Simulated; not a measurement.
SrVO$_{3}$, first-principles data

SrVO₃:
```
SrVO3
1.0
    3.84058     0.00000     0.00000
    0.00000     3.84058     0.00000
    0.00000     0.00000     3.84058
Sr V O
1 1 3
Direct
  0.00000   0.00000   0.00000
  0.50000   0.50000   0.50000
  0.00000   0.50000   0.50000
  0.50000   0.50000   0.00000
  0.50000   0.00000   0.50000
```
The run is spin-polarised; directions of the spins, atom by atom: 0 ↑ 0 0 0.

Space group Pm-3m (No. 221), cubic perovskite; conventional cell a = 3.8406 Å, b = 3.8406 Å, c = 3.8406 Å, α = 90.00°, β = 90.00°, γ = 90.00°.

Method: plane-wave PAW r²SCAN. Geometry: relaxed at this level of theory. Other levels are named where they apply.

### Cell and energy

```yaml
volume_per_atom: 11.33 Å³
density: 5.47 g/cm³
Formation energy from the elements (no fitted shifts): -3015 meV/atom
```

### Electronic structure

```yaml
electronic_character: metallic (no gap)
Density of states at the Fermi level: 0.28 states/eV per atom (mean over ±0.08 eV)
```

### Magnetism

```yaml
magnetic_order: ferromagnetic
net_moment: 0.20 μB per atom
```

### Mechanics

```yaml
Bulk modulus (Birch–Murnaghan fit): 191 GPa
Pressure derivative B′: 2.9
Elastic constants (relaxed ions, GPa): C11 = 322, C12 = 132, C44 = 126
mechanical_stability: stable (all eigenvalues of C positive)
hill_bulk_and_shear_moduli: 195 and 112 GPa
Young's modulus: 283 GPa
Poisson's ratio: 0.26
debye_temperature_from_the_elastic_constants: 668 K
```

### Charges

```yaml
bader_charges: Sr +1.63, V +2.18, O -1.27 e
```

Measured values beside these (the calculation is for a static lattice, so differences also hold thermal and zero-point effects unless the basis says static lattice):

| quantity | measured | r²SCAN | basis and source |
|---|---|---|---|
| a (Å) | 3.842 | 3.841 | temperature not stated; as given in Samuel D. Marks, Lin Lin, Peng Zuo et al., Physical Review Materials (2021), arXiv:2103.05797 |

Symmetry was held in the r²SCAN relaxation. Spin order of the final state: ferromagnetic, chosen from 3 collinear starts compared on coarse meshes (ties went to the first, and starts can fall back to one state), not a proven ground state. Other orbital occupations within this spin state were not tried. No Hubbard U is applied. The compound may be a true metal, but semilocal functionals without U, or a wrong spin order, can also close a gap. As this level gives no gap, shear constants depend on the k-mesh and smearing (Fermi–Dirac, 0.1 eV here). The references are the lowest solids computed at this level, not always the standard phases (solids in place of the gases). Scalar-relativistic: spin–orbit coupling is off unless named, which matters more the heavier the elements.

Potentials: the later of the program's two PAW sets.
